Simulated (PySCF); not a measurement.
# C3H4N2: fields and orbitals, part 3 of 3

For C3H4N2, the scripts below treat its π system by CASSCF and NEVPT2, analyse its density (charges, bond critical points, surface potential) and compute its lowest excited states.

PySCF 2.14.0; Gaussian basis, gas phase. Earlier steps stand in the parts before.

### Step 6. Excited states (B3LYP/6-31g*)

The input, input.py:

```python
import numpy as np
from pyscf import gto, scf, dft, tdscf
from pyscf.scf import atom_ks, atom_hf
from scipy.linalg import block_diag

def solve(mol, dm0=None, hcore=None):
    mf = (dft.UKS if mol.spin else dft.RKS)(mol, xc='b3lyp')
    mf.grids.level = 3
    mf = mf.density_fit(auxbasis='def2-universal-jkfit')
    mf.conv_tol, mf.max_cycle = 1e-8, 80
    if hcore is not None:
        mf.get_hcore = lambda *args: hcore
    mf.kernel(dm0)
    if not mf.converged:
        mf = mf.newton().run(mf.mo_coeff, mf.mo_occ, max_cycle=30)
    assert mf.converged, 'SCF not converged'
    return mf

mol = gto.M(atom='''
C      0.72207     0.94657     0.00000
C      1.08394    -0.40937     0.00000
N      0.01842    -1.18395     0.00000
N     -1.02381    -0.35949     0.00000
C     -0.65170     0.93694     0.00000
H      1.37184     1.79692     0.00000
H      2.06599    -0.83797     0.00000
H     -1.95915    -0.73409     0.00000
H     -1.36685     1.73438     0.00000
''', basis='6-31g*', charge=0, spin=0, verbose=4)
mf = solve(mol)
td = mf.TDA()
td.nstates, td.singlet, td.conv_tol = 4, True, 1e-5
td.kernel()
td.analyze()
x, y = np.array([p[0] for p in td.xy]), np.array([p[1] + 0 * p[0] for p in td.xy])
f, mu = td.oscillator_strength(), td.transition_dipole()
nto = [td.get_nto(state=i + 1, verbose=4) for i in range(len(td.e))]
# spherically averaged free atoms, for the promolecule
atm = atom_ks.get_atm_nrks(mol, xc='b3lyp')
pro = block_diag(*[(atm[a[0]][2] * atm[a[0]][3]) @ atm[a[0]][2].T for a in mol._atom])
np.savez('result.npz', e=td.e, f=f, ok=td.converged, w=[n[0] for n in nto], nto=[n[1] for n in nto], x=x, y=y, c=mf.mo_coeff, occ=mf.mo_occ, eps=mf.mo_energy, pro=pro, mu=mu)
```

Command:

```sh
$ OMP_NUM_THREADS=1 python input.py
```

The log of the run:

```text
[ENV] PYSCF_TMPDIR <dir>
[ENV] PYSCF_MAX_MEMORY 1375
[INPUT] verbose = 4
[INPUT] num. atoms = 9
[INPUT] num. electrons = 36
[INPUT] charge = 0
[INPUT] spin (= nelec alpha-beta = 2S) = 0
[INPUT] symmetry False subgroup None
[INPUT] Mole.unit = angstrom
[INPUT] Symbol           X                Y                Z      unit          X                Y                Z       unit  Magmom
[INPUT]  1 C      0.722070000000   0.946570000000   0.000000000000 AA    1.364514542765   1.788758057730   0.000000000000 Bohr   0.0
[INPUT]  2 C      1.083940000000  -0.409370000000   0.000000000000 AA    2.048349735461  -0.773597183613   0.000000000000 Bohr   0.0
[INPUT]  3 N      0.018420000000  -1.183950000000   0.000000000000 AA    0.034808755214  -2.237341245179   0.000000000000 Bohr   0.0
[INPUT]  4 N     -1.023810000000  -0.359490000000   0.000000000000 AA   -1.934720503591  -0.679337644520   0.000000000000 Bohr   0.0
[INPUT]  5 C     -0.651700000000   0.936940000000   0.000000000000 AA   -1.231534515379   1.770559995150   0.000000000000 Bohr   0.0
[INPUT]  6 H      1.371840000000   1.796920000000   0.000000000000 AA    2.592401886723   3.395686667753   0.000000000000 Bohr   0.0
[INPUT]  7 H      2.065990000000  -0.837970000000   0.000000000000 AA    3.904155276090  -1.583533800602   0.000000000000 Bohr   0.0
[INPUT]  8 H     -1.959150000000  -0.734090000000   0.000000000000 AA   -3.702256936942  -1.387229050782   0.000000000000 Bohr   0.0
[INPUT]  9 H     -1.366850000000   1.734380000000   0.000000000000 AA   -2.582972153362   3.277503195923   0.000000000000 Bohr   0.0

nuclear repulsion = 164.330592278102
number of shells = 38
number of NR pGTOs = 151
number of NR cGTOs = 78
basis = 6-31g*
ecp = {}

******** <class 'pyscf.df.df_jk.DFRKS'> ********
method = DFRKS
initial guess = minao
damping factor = 0
level_shift factor = 0
DIIS = <class 'pyscf.scf.diis.CDIIS'>
diis_start_cycle = 1
diis_space = 8
diis_damp = 0
SCF conv_tol = 1e-08
SCF conv_tol_grad = None
SCF max_cycles = 80
direct_scf = False
XC library pyscf.dft.libxc version 7.0.0
    S. Lehtola, C. Steigemann, M. J.T. Oliveira, and M. A.L. Marques.,  SoftwareX 7, 1–5 (2018)
XC functionals = b3lyp
    P. J. Stephens, F. J. Devlin, C. F. Chabalowski, and M. J. Frisch.,  J. Phys. Chem. 98, 11623 (1994)
radial grids:
    Treutler-Ahlrichs [JCP 102, 346 (1995); DOI:10.1063/1.469408] (M4) radial grids

becke partition: Becke, JCP 88, 2547 (1988); DOI:10.1063/1.454033
pruning grids: <function nwchem_prune at 0x74ea91589ee0>
grids dens level: 3
symmetrized grids: False
atomic radii adjust function: <function treutler_atomic_radii_adjust at 0x74ea9158a3e0>
small_rho_cutoff = 0
Set gradient conv threshold to 0.0001
Initial guess from minao.
tot grids = 109392
******** <class 'pyscf.df.df.DF'> ********
auxbasis = def2-universal-jkfit
init E= -227.156412521977
  HOMO = -0.283946082667885  LUMO = -0.044231135311863  gap/eV = 6.52298
cycle= 1 E= -226.149409323249  delta_E= 1.01  |g|= 0.392  |ddm|= 3.19
  HOMO = -0.192360765346081  LUMO = 0.0548567360162893  gap/eV = 6.72713
cycle= 2 E= -226.112976041161  delta_E= 0.0364  |g|= 0.561  |ddm|= 1.06
  HOMO = -0.232437019902352  LUMO = 0.0417479320266954  gap/eV = 7.46095
cycle= 3 E= -226.189249662329  delta_E= -0.0763  |g|= 0.112  |ddm|= 0.637
  HOMO = -0.246019460878069  LUMO = 0.0264362226464314  gap/eV = 7.41390
cycle= 4 E= -226.192022651172  delta_E= -0.00277  |g|= 0.032  |ddm|= 0.123
  HOMO = -0.242524021240662  LUMO = 0.029922578681266  gap/eV = 7.41365
cycle= 5 E= -226.192256993471  delta_E= -0.000234  |g|= 0.00716  |ddm|= 0.0332
  HOMO = -0.242666539352385  LUMO = 0.0300405337190748  gap/eV = 7.42074
cycle= 6 E= -226.192264304856  delta_E= -7.31e-06  |g|= 0.00432  |ddm|= 0.00841
  HOMO = -0.242717692952363  LUMO = 0.030027892108353  gap/eV = 7.42179
cycle= 7 E= -226.19226829892  delta_E= -3.99e-06  |g|= 0.00101  |ddm|= 0.00402
  HOMO = -0.24272308590755  LUMO = 0.0299863390274639  gap/eV = 7.42080
cycle= 8 E= -226.192268541884  delta_E= -2.43e-07  |g|= 0.000217  |ddm|= 0.00118
  HOMO = -0.242723997973158  LUMO = 0.0299914799545316  gap/eV = 7.42097
cycle= 9 E= -226.192268554051  delta_E= -1.22e-08  |g|= 2.88e-05  |ddm|= 0.000228
  HOMO = -0.242723088525023  LUMO = 0.0299921600050417  gap/eV = 7.42096
cycle= 10 E= -226.192268554236  delta_E= -1.85e-10  |g|= 1.26e-05  |ddm|= 3.66e-05
  HOMO = -0.242723734258568  LUMO = 0.0299921418232478  gap/eV = 7.42098
Extra cycle  E= -226.192268554198  delta_E= 3.86e-11  |g|= 1.86e-05  |ddm|= 2.08e-05
converged SCF energy = -226.192268554198

******** <class 'pyscf.tdscf.rks.TDA'> for <class 'pyscf.df.df_jk.DFRKS'> ********
nstates = 4 singlet
deg_eia_thresh = 1.000e-03
wfnsym = None
conv_tol = 1e-05
eigh lindep = 1e-12
eigh level_shift = 0
eigh max_cycle = 100

Excitation energies (eV)
[6.99341198 7.11923556 7.61664491 7.77835645]

** Singlet excitation energies and oscillator strengths **
Excited State   1:      6.99341 eV    177.29 nm  f=0.0099
      16 -> 19        0.70304
Excited State   2:      7.11924 eV    174.15 nm  f=0.0410
      17 -> 19        0.50987
      17 -> 21       -0.15160
      18 -> 19        0.30246
      18 -> 21        0.33692
Excited State   3:      7.61664 eV    162.78 nm  f=0.0001
      18 -> 20       -0.70331
Excited State   4:      7.77836 eV    159.40 nm  f=0.0988
      17 -> 19       -0.27310
      17 -> 21       -0.17052
      18 -> 19        0.57027
      18 -> 21       -0.19087

** Transition electric dipole moments (AU) **
state          X           Y           Z        Dip. S.      Osc.
  1        -0.0000     -0.0000     -0.2401      0.0576      0.0099
  2         0.4820     -0.0541     -0.0000      0.2353      0.0410
  3        -0.0000      0.0000     -0.0176      0.0003      0.0001
  4         0.2890     -0.6593     -0.0000      0.5182      0.0988

** Transition velocity dipole moments (imaginary part, AU) **
state          X           Y           Z        Dip. S.      Osc.
  1        -0.0000     -0.0000     -0.0040      0.0000      0.0000
  2        -0.0177      0.0169     -0.0000      0.0006      0.0015
  3        -0.0000     -0.0000      0.0049      0.0000      0.0001
  4         0.0248      0.0390      0.0000      0.0021      0.0050

** Transition magnetic dipole moments (imaginary part, AU) **
state          X           Y           Z
  1        -1.1150      0.2020     -0.0000
  2         0.0000      0.0000      0.2156
  3        -0.2155     -0.0260     -0.0000
  4        -0.0000     -0.0000      0.3025
State 1: 6.99341 eV  NTO largest component 0.9948520548438151
    occ-NTO: 0.998728 (MO #16)
    vir-NTO: 0.998056 (MO #19)
State 2: 7.11924 eV  NTO largest component 0.715992274759423
    occ-NTO: 0.818769 (MO #17) + 0.565265 (MO #18)
    vir-NTO: 0.993524 (MO #19)
State 3: 7.61664 eV  NTO largest component 0.9988793666183585
    occ-NTO: 0.996198 (MO #18)
    vir-NTO: 0.999049 (MO #20)
State 4: 7.77836 eV  NTO largest component 0.8246277558368422
    occ-NTO: -0.369451 (MO #17) + 0.928446 (MO #18)
    vir-NTO: 0.982211 (MO #19)
Spherically averaged atomic KS for {'C', 'H', 'N'}

******** <class 'pyscf.scf.atom_ks.AtomSphAverageRKS'> ********
method = AtomSphAverageRKS
initial guess = vsap
damping factor = 0
level_shift factor = 0
diis_start_cycle = 1
diis_space = 12
SCF conv_tol = 1e-09
SCF conv_tol_grad = None
SCF max_cycles = 50
direct_scf = True
direct_scf_tol = 1e-13
XC library pyscf.dft.libxc version 7.0.0
    S. Lehtola, C. Steigemann, M. J.T. Oliveira, and M. A.L. Marques.,  SoftwareX 7, 1–5 (2018)
XC functionals = b3lyp
    P. J. Stephens, F. J. Devlin, C. F. Chabalowski, and M. J. Frisch.,  J. Phys. Chem. 98, 11623 (1994)
radial grids:
    Treutler-Ahlrichs [JCP 102, 346 (1995); DOI:10.1063/1.469408] (M4) radial grids

becke partition: Becke, JCP 88, 2547 (1988); DOI:10.1063/1.454033
pruning grids: <function nwchem_prune at 0x74ea91589ee0>
grids dens level: 3
symmetrized grids: False
atomic radii adjust function: <function treutler_atomic_radii_adjust at 0x74ea9158a3e0>
User specified grid scheme (100, 434)
small_rho_cutoff = 0
Set gradient conv threshold to 3.16228e-05
tot grids = 24752
init E= 126.611338467517
cycle= 1 E= 126.601456087409  delta_E= -0.00988  |g|=    0  |ddm|= 0.388
cycle= 2 E= 126.598875992599  delta_E= -0.00258  |g|=    0  |ddm|= 0.174
cycle= 3 E= 126.597948756317  delta_E= -0.000927  |g|=    0  |ddm|= 0.089
cycle= 4 E= 126.597816122871  delta_E= -0.000133  |g|=    0  |ddm|= 0.0401
cycle= 5 E= 126.597768776156  delta_E= -4.73e-05  |g|=    0  |ddm|= 0.0201
cycle= 6 E= 126.597761995696  delta_E= -6.78e-06  |g|=    0  |ddm|= 0.00906
cycle= 7 E= 126.597759581601  delta_E= -2.41e-06  |g|=    0  |ddm|= 0.00453
cycle= 8 E= 126.597759235005  delta_E= -3.47e-07  |g|=    0  |ddm|= 0.00205
cycle= 9 E= 126.59775911168  delta_E= -1.23e-07  |g|=    0  |ddm|= 0.00102
cycle= 10 E= 126.597759093963  delta_E= -1.77e-08  |g|=    0  |ddm|= 0.000463
cycle= 11 E= 126.59775908766  delta_E= -6.3e-09  |g|=    0  |ddm|= 0.000232
cycle= 12 E= 126.597759086425  delta_E= -1.24e-09  |g|=    0  |ddm|= 5.33e-05
cycle= 13 E= 126.59775908637  delta_E= -5.47e-11  |g|=    0  |ddm|= 1.08e-05
Extra cycle  E= 126.597759086367  delta_E= -2.6e-12  |g|=    0  |ddm|= 5.6e-06
Atomic HF for atom  C  converged. SCF energy = 126.597759086367

******** <class 'pyscf.scf.atom_ks.AtomSphAverageRKS'> ********
method = AtomSphAverageRKS
initial guess = vsap
damping factor = 0
level_shift factor = 0
diis_start_cycle = 1
diis_space = 12
SCF conv_tol = 1e-09
SCF conv_tol_grad = None
SCF max_cycles = 50
direct_scf = True
direct_scf_tol = 1e-13
XC library pyscf.dft.libxc version 7.0.0
    S. Lehtola, C. Steigemann, M. J.T. Oliveira, and M. A.L. Marques.,  SoftwareX 7, 1–5 (2018)
XC functionals = b3lyp
    P. J. Stephens, F. J. Devlin, C. F. Chabalowski, and M. J. Frisch.,  J. Phys. Chem. 98, 11623 (1994)
radial grids:
    Treutler-Ahlrichs [JCP 102, 346 (1995); DOI:10.1063/1.469408] (M4) radial grids

becke partition: Becke, JCP 88, 2547 (1988); DOI:10.1063/1.454033
pruning grids: <function nwchem_prune at 0x74ea91589ee0>
grids dens level: 3
symmetrized grids: False
atomic radii adjust function: <function treutler_atomic_radii_adjust at 0x74ea9158a3e0>
User specified grid scheme (100, 434)
small_rho_cutoff = 0
Set gradient conv threshold to 3.16228e-05
tot grids = 24536
init E= 109.952751953722
cycle= 1 E= 109.947968115318  delta_E= -0.00478  |g|=    0  |ddm|= 0.268
cycle= 2 E= 109.946043681953  delta_E= -0.00192  |g|=    0  |ddm|= 0.167
cycle= 3 E= 109.94407230005  delta_E= -0.00197  |g|=    0  |ddm|= 0.0842
cycle= 4 E= 109.944032808136  delta_E= -3.95e-05  |g|=    0  |ddm|= 0.0239
cycle= 5 E= 109.943993166193  delta_E= -3.96e-05  |g|=    0  |ddm|= 0.012
cycle= 6 E= 109.943992360053  delta_E= -8.06e-07  |g|=    0  |ddm|= 0.00341
cycle= 7 E= 109.943991553587  delta_E= -8.06e-07  |g|=    0  |ddm|= 0.00171
cycle= 8 E= 109.943991537132  delta_E= -1.65e-08  |g|=    0  |ddm|= 0.000488
cycle= 9 E= 109.943991520678  delta_E= -1.65e-08  |g|=    0  |ddm|= 0.000244
cycle= 10 E= 109.943991520343  delta_E= -3.36e-10  |g|=    0  |ddm|= 6.97e-05
Extra cycle  E= 109.943991520171  delta_E= -1.71e-10  |g|=    0  |ddm|= 4.98e-05
Atomic HF for atom  N  converged. SCF energy = 109.943991520171

******** <class 'pyscf.scf.atom_ks.AtomSphAverageRKS'> ********
method = AtomSphAverageRKS
initial guess = vsap
damping factor = 0
level_shift factor = 0
diis_start_cycle = 1
diis_space = 12
SCF conv_tol = 1e-09
SCF conv_tol_grad = None
SCF max_cycles = 50
direct_scf = True
direct_scf_tol = 1e-13
XC library pyscf.dft.libxc version 7.0.0
    S. Lehtola, C. Steigemann, M. J.T. Oliveira, and M. A.L. Marques.,  SoftwareX 7, 1–5 (2018)
XC functionals = b3lyp
    P. J. Stephens, F. J. Devlin, C. F. Chabalowski, and M. J. Frisch.,  J. Phys. Chem. 98, 11623 (1994)
radial grids:
    Treutler-Ahlrichs [JCP 102, 346 (1995); DOI:10.1063/1.469408] (M4) radial grids

becke partition: Becke, JCP 88, 2547 (1988); DOI:10.1063/1.454033
pruning grids: <function nwchem_prune at 0x74ea91589ee0>
grids dens level: 3
symmetrized grids: False
atomic radii adjust function: <function treutler_atomic_radii_adjust at 0x74ea9158a3e0>
User specified grid scheme (100, 434)
small_rho_cutoff = 0
Set gradient conv threshold to 3.16228e-05
tot grids = 26240
init E= 163.892523295206
cycle= 1 E= 163.887083739588  delta_E= -0.00544  |g|=    0  |ddm|= 0.156
cycle= 2 E= 163.887058635017  delta_E= -2.51e-05  |g|=    0  |ddm|= 0.0104
cycle= 3 E= 163.887058475814  delta_E= -1.59e-07  |g|=    0  |ddm|= 0.00083
cycle= 4 E= 163.887058474822  delta_E= -9.91e-10  |g|=    0  |ddm|= 6.55e-05
Extra cycle  E= 163.887058474816  delta_E= -6.2e-12  |g|=    0  |ddm|= 5.17e-06
Atomic HF for atom  H  converged. SCF energy = 163.887058474816
```

It took 20 s on 1 thread of AMD EPYC 9R45 (Zen 5), shared host; peak memory 0.48 GiB.

### Step 7. Post-processing

TDA singlet states:

```
state  energy (eV)      f  leading pair's weight
   S1         6.99  0.010                   0.99
   S2         7.12  0.041                   0.72
   S3         7.62  0.000                   1.00
   S4         7.78  0.099                   0.82
```

Natural transition orbitals.

7.12 eV (174 nm), f = 0.041, π → π*; the leading pair carries 72 %; hole on C1 (30 %), C2 (21 %) and N4 (16 %), electron on N3 (23 %), C5 (21 %) and C2 (18 %); their centroids lie 0.3 Å apart. In canonical orbitals it is mainly HOMO−1 → LUMO (52 %). The HOMO–LUMO gap is 7.42 eV.

Unrelaxed difference density.

0.30 e is displaced in all, of which about 0.2 e passes between atoms: C1 (0.16 e) lose electrons and N3 (0.11 e) and C5 (0.06 e) gain them. The state: 7.12 eV (174 nm), f = 0.041, π → π*; the leading pair carries 72 %; hole on C1 (30 %), C2 (21 %) and N4 (16 %), electron on N3 (23 %), C5 (21 %) and C2 (18 %); their centroids lie 0.3 Å apart.

### Step 8. Summary of results

What follows sums up all 3 parts.

| quantity | value |
| --- | --- |
| triplet less singlet, CASSCF and NEVPT2 (def2-svpd) | +4.57 and +5.29 eV |
| weight of the leading determinant | 0.93 |
| dipole moment (HF/def2-svpd) | 2.38 D |
| HOMO, LUMO (HF/def2-svpd) | -9.50, 2.86 eV |
| lowest singlet excitation (B3LYP/6-31g*) | 6.99 eV |

At HF/def2-svpd: The highest Hirshfeld charge is on H8 (+0.17 e), the lowest on N3 (−0.19 e). Against the measured dipole moment of C3H4N2, 2.214 D (NIST CCCBDB Release 22 (SRD 101), experimental dipoles), the calculated 2.38 D is off by +0.17 D. The geometry is from GFN2-xTB, and vibration is left out. All values hold at the given geometry, in the gas phase.
